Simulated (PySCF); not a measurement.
**r2SCAN/6-31G run of BH3 (SMILES [H]B([H])[H])**

What is the vertical ionisation energy of BH3 at r2SCAN/6-31G? Input form: a Python script.

The calculation is run with PySCF 2.14.0.

12 further runs of the same task are left out: 1 that didn't finish, 11 set aside as unsound or not needed.

## (1) The molecule

BH3 has 4 atoms, charge 0, and is taken as a singlet. SMILES: `[H]B([H])[H]`. The coordinates come from a GFN2-xTB relaxation.

Bond lengths: B1–H2 1.164 Å, B1–H3 1.165 Å, B1–H4 1.165 Å. Angles: H2–B1–H3 120.0°, H2–B1–H4 120.0°, H3–B1–H4 120.0°.

## (2) A single-point energy at r2SCAN/6-31G

Input file calc.py:

```python
from pyscf import gto, dft

mol = gto.Mole()
mol.atom = [
    ('B', (0.000060, 0.000030, -0.001400)),
    ('H', (1.163870, -0.030320, 0.015280)),
    ('H', (-0.555340, 1.023410, -0.018650)),
    ('H', (-0.608600, -0.993120, 0.004770)),
]
mol.max_memory = 1860
mol.verbose = 4
mol.basis = '6-31g'
mol.charge = 0
mol.build()

ks = dft.RKS(mol, xc='r2scan')
ks.grids.level = 5
ks.conv_tol = 1e-10
ks.kernel()
if not ks.converged:
    ks = ks.newton().run(ks.mo_coeff, ks.mo_occ)

energy = ks.e_tot
print(f'total energy: {energy:.8f} hartree')
```

Command:

```console
OMP_NUM_THREADS=1 python calc.py
```

Standard output:

```text
PySCF version 2.14.0

[INPUT] num. atoms = 4
[INPUT] num. electrons = 8
[INPUT] charge = 0
[INPUT] spin (= nelec alpha-beta = 2S) = 0
[INPUT] symmetry False subgroup None
[INPUT] Mole.unit = angstrom
[INPUT] Symbol           X                Y                Z      unit          X                Y                Z       unit  Magmom
[INPUT]  1 B      0.000060000000   0.000030000000  -0.001400000000 AA    0.000113383567   0.000056691784  -0.002645616574 Bohr   0.0
[INPUT]  2 H      1.163870000000  -0.030320000000   0.015280000000 AA    2.199395544598  -0.057296496097   0.028875015183 Bohr   0.0
[INPUT]  3 H     -0.555340000000   1.023410000000  -0.018650000000 AA   -1.049440506016   1.933964613141  -0.035243392223 Bohr   0.0
[INPUT]  4 H     -0.608600000000  -0.993120000000   0.004770000000 AA   -1.150087319410  -1.876724808828   0.009013993614 Bohr   0.0

nuclear repulsion = 7.60308191129664
number of shells = 11
number of NR pGTOs = 34
number of NR cGTOs = 15
basis = 6-31g
ecp = {}

******** <class 'pyscf.dft.rks.RKS'> ********
method = RKS
initial guess = minao
damping factor = 0
level_shift factor = 0
DIIS = <class 'pyscf.scf.diis.CDIIS'>
diis_start_cycle = 1
diis_space = 8
diis_damp = 0
SCF conv_tol = 1e-10
SCF conv_tol_grad = None
SCF max_cycles = 50
direct_scf = True
direct_scf_tol = 1e-13
XC library pyscf.dft.libxc version 7.0.0
    S. Lehtola, C. Steigemann, M. J.T. Oliveira, and M. A.L. Marques.,  SoftwareX 7, 1–5 (2018)
XC functionals = r2scan
    J. W. Furness, A. D. Kaplan, J. Ning, J. P. Perdew, and J. Sun.,  J. Phys. Chem. Lett. 11, 8208-8215 (2020)
    J. W. Furness, A. D. Kaplan, J. Ning, J. P. Perdew, and J. Sun.,  J. Phys. Chem. Lett. 11, 9248-9248 (2020)
    J. W. Furness, A. D. Kaplan, J. Ning, J. P. Perdew, and J. Sun.,  J. Phys. Chem. Lett. 11, 8208-8215 (2020)
    J. W. Furness, A. D. Kaplan, J. Ning, J. P. Perdew, and J. Sun.,  J. Phys. Chem. Lett. 11, 9248-9248 (2020)
radial grids:
    Treutler-Ahlrichs [JCP 102, 346 (1995); DOI:10.1063/1.469408] (M4) radial grids

becke partition: Becke, JCP 88, 2547 (1988); DOI:10.1063/1.454033
pruning grids: <function nwchem_prune>
grids dens level: 5
symmetrized grids: False
atomic radii adjust function: <function treutler_atomic_radii_adjust>
small_rho_cutoff = 0
Set gradient conv threshold to 1e-05
Initial guess from minao.
tot grids = 113784
init E= -26.3429775656839
  HOMO = -0.394085735918675  LUMO = -0.147665347226196  gap/eV = 6.70544
cycle= 1 E= -26.562984177215  delta_E= -0.22  |g|= 0.096  |ddm|= 1.42
  HOMO = -0.303147029365303  LUMO = -0.0634304179528047  gap/eV = 6.52302
cycle= 2 E= -26.5662021468381  delta_E= -0.00322  |g|= 0.0492  |ddm|= 0.187
  HOMO = -0.323758498482163  LUMO = -0.0841277927307644  gap/eV = 6.52068
cycle= 3 E= -26.5671273858357  delta_E= -0.000925  |g|= 0.0097  |ddm|= 0.0692
  HOMO = -0.324103077679454  LUMO = -0.0830074902966231  gap/eV = 6.56055
cycle= 4 E= -26.5671611522918  delta_E= -3.38e-05  |g|= 0.000162  |ddm|= 0.0113
  HOMO = -0.324103017121967  LUMO = -0.0830022871420717  gap/eV = 6.56069
cycle= 5 E= -26.5671611602773  delta_E= -7.99e-09  |g|= 8.2e-06  |ddm|= 0.000256
  HOMO = -0.324103092080057  LUMO = -0.0830024438927797  gap/eV = 6.56068
cycle= 6 E= -26.5671611603033  delta_E= -2.6e-11  |g|= 9.25e-07  |ddm|= 1.85e-05
  HOMO = -0.324103178584512  LUMO = -0.083002547348181  gap/eV = 6.56068
Extra cycle  E= -26.5671611603038  delta_E= -4.41e-13  |g|= 3.13e-07  |ddm|= 1.39e-06
converged SCF energy = -26.5671611603038
total energy: -26.56716116 hartree
```

Wall time 1.8 s (1 thread of Arm Neoverse V1, shared host); peak memory 0.17 GiB.

## (3) The doublet cation, same level

Input file job.py:

```python
from pyscf import gto, dft

system = gto.Mole()
system.atom = [
    ('B', (0.000060, 0.000030, -0.001400)),
    ('H', (1.163870, -0.030320, 0.015280)),
    ('H', (-0.555340, 1.023410, -0.018650)),
    ('H', (-0.608600, -0.993120, 0.004770)),
]
system.verbose = 3
system.max_memory = 1860
system.charge = 1
system.basis = '6-31g'
system.spin = 1
system.build()

mf = dft.UKS(system)
mf.xc = 'r2scan'
mf.conv_tol = 1e-10
mf.grids.level = 5
mf.kernel()
if not mf.converged:
    mf = mf.newton().run(mf.mo_coeff, mf.mo_occ)

e_tot = mf.e_tot
print('E = %.10f Eh' % e_tot)
```

Command:

```console
OMP_NUM_THREADS=1 python job.py
```

Standard output:

```text
WARN: HOMO -0.394085735918675 >= LUMO -0.394085735918676

converged SCF energy = -26.0843996896407  <S^2> = 0.75528796  2S+1 = 2.005281
E = -26.0843996896 Eh
```

Wall time 4.5 s (1 thread of Arm Neoverse V1, shared host); peak memory 0.19 GiB.

## (4) What came out

At r2SCAN/6-31G:

| quantity | value |
| --- | --- |
| singlet BH3: total energy | -26.56716 Eh |
| singlet BH3: dipole moment | 0.00 D |
| singlet BH3: HOMO energy | -8.82 eV |
| singlet BH3: LUMO energy | -2.26 eV |
| singlet BH3: HOMO–LUMO gap | 6.56 eV |
| doublet cation: total energy | -26.08440 Eh |
| doublet cation: HOMO energy (highest over α and β) | -17.87 eV |
| doublet cation: LUMO energy (lowest over α and β) | -17.23 eV |
| doublet cation: ⟨S²⟩ | 0.755 |
| vertical ionisation energy (to the doublet cation) | 13.137 eV |

Removing an electron at fixed nuclei costs 13.14 eV (303 kcal/mol). The negative HOMO energy of the first species, 8.82 eV, lies 4.32 eV below that difference. Mulliken charges (doublet cation) run from +0.20 on H2 to +0.32 on H4; they depend strongly on the basis.
